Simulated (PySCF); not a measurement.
These are PySCF with PBE-D3(BJ)/def2-TZVP // r2SCAN-D4/def2-SVP values and carry that method's errors.

```python
import json, numpy as np
from pyscf import gto, dft
from fastk import lowrank_exchange
atoms = """
Si     0.000725     0.000483     0.330454
H     -0.288871     1.396308    -0.111547
H     -1.065298    -0.948352    -0.106435
H      1.353443    -0.448438    -0.112474
"""
def scf(charge, spin, dm0=None):
    mol = gto.M(atom=atoms, basis='def2-tzvp', ecp={}, charge=charge, spin=spin, verbose=4, max_memory=15120)
    mf = dft.KS(mol, xc='pbe').density_fit(auxbasis="def2-universal-jkfit")
    mf.disp = 'd3bj'
    mf.grids.level = 3
    mf.conv_tol = 1e-8
    mf.max_cycle = 60
    mf.kernel(dm0)
    if not mf.converged:
        mf = mf.newton().run(mf.mo_coeff, mf.mo_occ).undo_soscf()
    return mf
mf = scf(0, 1)
lowrank_exchange(mf)  # same exchange matrices as the stock routine, built faster for response steps
mo, _, stable, _ = mf.stability(return_status=True)
if not stable:
    mf.kernel(mf.make_rdm1(mo, mf.mo_occ))
e, occ = np.ravel(mf.mo_energy), np.ravel(mf.mo_occ)
ev = 27.211386245988
occupied, empty = np.sort(e[occ > 0]) * ev, np.sort(e[occ == 0]) * ev
print("highest occupied levels (eV):", np.round(occupied[-6:], 3))
print("lowest empty levels (eV):", np.round(empty[:6], 3))
res = dict(converged=bool(mf.converged), energy=mf.e_tot, dispersion=float(mf.get_dispersion()) if mf.do_disp() else 0.0, nlc=bool(mf.do_nlc()), nao=mf.mol.nao, cycles=mf.cycles,
           occupied=occupied[-8:].tolist(), empty=empty[:8].tolist(), dipole=mf.dip_moment().tolist(), s2=float(mf.spin_square()[0]),
           mulliken=mf.mulliken_pop(verbose=3)[1].tolist(), meta_lowdin=mf.mulliken_meta(verbose=3)[1].tolist())
res["spin_pop"] = mf.mulliken_spin_pop(verbose=3)[1].tolist()
json.dump(res, open("result.json", "w"))
```

Output (fastk is a local helper that only speeds up exchange builds; the second block of atomic charges is the meta-Löwdin one):

```
nuclear repulsion = 15.534159712428
number of shells = 25
number of NR pGTOs = 87
number of NR cGTOs = 55
basis = def2-tzvp
ecp = {}

******** <class 'pyscf.df.df_jk.DFUKS'> ********
method = DFUKS
initial guess = minao
damping factor = 0
level_shift factor = 0
DIIS = <class 'pyscf.scf.diis.CDIIS'>
diis_start_cycle = 1
diis_space = 8
diis_damp = 0
SCF conv_tol = 1e-08
SCF conv_tol_grad = None
SCF max_cycles = 60
direct_scf = False
number electrons alpha = 9  beta = 8
XC library pyscf.dft.libxc version 7.1.2
    S. Lehtola, C. Steigemann, M. J. T. Oliveira, and M. A. L. Marques,  SoftwareX 7, 1–5 (2018)
XC functionals = pbe
    J. P. Perdew, K. Burke, and M. Ernzerhof,  Phys. Rev. Lett. 77, 3865 (1996)
    J. P. Perdew, K. Burke, and M. Ernzerhof,  Phys. Rev. Lett. 78, 1396 (1997)
    J. P. Perdew, K. Burke, and M. Ernzerhof,  Phys. Rev. Lett. 77, 3865 (1996)
    J. P. Perdew, K. Burke, and M. Ernzerhof,  Phys. Rev. Lett. 78, 1396 (1997)
radial grids:
    Treutler-Ahlrichs [JCP 102, 346 (1995); DOI:10.1063/1.469408] (M4) radial grids

becke partition: Becke, JCP 88, 2547 (1988); DOI:10.1063/1.454033
grids dens level: 3
symmetrized grids: False
small_rho_cutoff = 0
tot grids = 48608
Calc dispersion correction with DFTD3.
Parameters: xc=pbe, version=d3bj, atm=False
init E= -290.89288207908
  alpha nocc = 9  HOMO = -0.177262839038173  LUMO = -0.00604693694667614
  beta  nocc = 8  HOMO = -0.352497930685473  LUMO = -0.177262839038177

WARN: HOMO -0.177262839038173 >= LUMO -0.177262839038177

cycle= 1 E= -291.071965076479  delta_E= -0.179  |g|= 0.102  |ddm|= 0.962
  alpha nocc = 9  HOMO = -0.195504497876128  LUMO = 0.0253868123327593
  beta  nocc = 8  HOMO = -0.302167896247955  LUMO = -0.132682697563412
  HOMO = -0.195504497876  LUMO = -0.132682697563  gap/eV = 1.70947
cycle= 2 E= -291.075830793268  delta_E= -0.00387  |g|= 0.0611  |ddm|= 0.135
  alpha nocc = 9  HOMO = -0.190711163446174  LUMO = 0.0227914953825504
  beta  nocc = 8  HOMO = -0.313255970555746  LUMO = -0.12629003387066
  HOMO = -0.190711163446  LUMO = -0.126290033871  gap/eV = 1.75299
cycle= 3 E= -291.077678856289  delta_E= -0.00185  |g|= 0.0121  |ddm|= 0.0573
  alpha nocc = 9  HOMO = -0.195180698697976  LUMO = 0.0206458105754361
  beta  nocc = 8  HOMO = -0.315857364984312  LUMO = -0.128613337739866
  HOMO = -0.195180698698  LUMO = -0.12861333774  gap/eV = 1.81139
cycle= 4 E= -291.077794078158  delta_E= -0.000115  |g|= 0.00242  |ddm|= 0.0188
  alpha nocc = 9  HOMO = -0.194264592945624  LUMO = 0.0214714789771102
  beta  nocc = 8  HOMO = -0.314945614640157  LUMO = -0.126955031941476
  HOMO = -0.194264592946  LUMO = -0.126955031941  gap/eV = 1.83159
cycle= 5 E= -291.077799570655  delta_E= -5.49e-06  |g|= 0.000548  |ddm|= 0.00412
  alpha nocc = 9  HOMO = -0.194369614263664  LUMO = 0.0214114109614018
  beta  nocc = 8  HOMO = -0.315075915680374  LUMO = -0.12702522632425
  HOMO = -0.194369614264  LUMO = -0.127025226324  gap/eV = 1.83253
cycle= 6 E= -291.077799784468  delta_E= -2.14e-07  |g|= 0.000139  |ddm|= 0.000934
  alpha nocc = 9  HOMO = -0.194370093863872  LUMO = 0.0214307162064214
  beta  nocc = 8  HOMO = -0.315053547132135  LUMO = -0.127008176486552
  HOMO = -0.194370093864  LUMO = -0.127008176487  gap/eV = 1.83301
cycle= 7 E= -291.077799801477  delta_E= -1.7e-08  |g|= 2.51e-05  |ddm|= 0.000184
  alpha nocc = 9  HOMO = -0.194369217282173  LUMO = 0.0214304717947327
  beta  nocc = 8  HOMO = -0.315061471980661  LUMO = -0.127007049756411
  HOMO = -0.194369217282  LUMO = -0.127007049756  gap/eV = 1.83302
cycle= 8 E= -291.077799802365  delta_E= -8.88e-10  |g|= 6.08e-06  |ddm|= 6.05e-05
  alpha nocc = 9  HOMO = -0.194370568391472  LUMO = 0.0214310623035811
  beta  nocc = 8  HOMO = -0.315060144809268  LUMO = -0.127007703769333
  HOMO = -0.194370568391  LUMO = -0.127007703769  gap/eV = 1.83304
Extra cycle  E= -291.07779980239  delta_E= -2.52e-11  |g|= 4.63e-06  |ddm|= 1.49e-05
converged SCF energy = -291.07779980239  <S^2> = 0.7528592  2S+1 = 2.0028572
uhf_internal: lowest eigs of H = [0.35023847 0.35026824 0.38581954]
<class 'pyscf.df.df_jk.DFUKS'> wavefunction is stable in the internal stability analysis
highest occupied levels (eV): [-12.803  -8.739  -8.739  -8.573  -8.573  -5.289]
lowest empty levels (eV): [-3.456  0.123  0.123  0.22   0.583  0.583]
Calc dispersion correction with DFTD3.
Parameters: xc=pbe, version=d3bj, atm=False
Dipole moment(X, Y, Z, Debye):  0.00002,  0.00002,  0.00830
 ** Mulliken atomic charges   ( Nelec_alpha | Nelec_beta ) **
charge of  0Si =     -0.00724  (     7.49431      6.51293 )
charge of  1H =      0.00242  (     0.50190      0.49569 )
charge of  2H =      0.00241  (     0.50190      0.49569 )
charge of  3H =      0.00241  (     0.50190      0.49569 )
 ** Mulliken pop alpha/beta on meta-lowdin orthogonal AOs **
 ** Mulliken atomic charges   ( Nelec_alpha | Nelec_beta ) **
charge of  0Si =      0.15448  (     7.42553      6.41999 )
charge of  1H =     -0.05149  (     0.52482      0.52667 )
charge of  2H =     -0.05149  (     0.52482      0.52667 )
charge of  3H =     -0.05149  (     0.52482      0.52667 )
 ** Mulliken Spin Density (per atom)  **
spin density of  0 Si =      0.98139
spin density of  1 H =      0.00621
spin density of  2 H =      0.00620
spin density of  3 H =      0.00620
```

Cost: about 60 core-seconds (a rough figure).
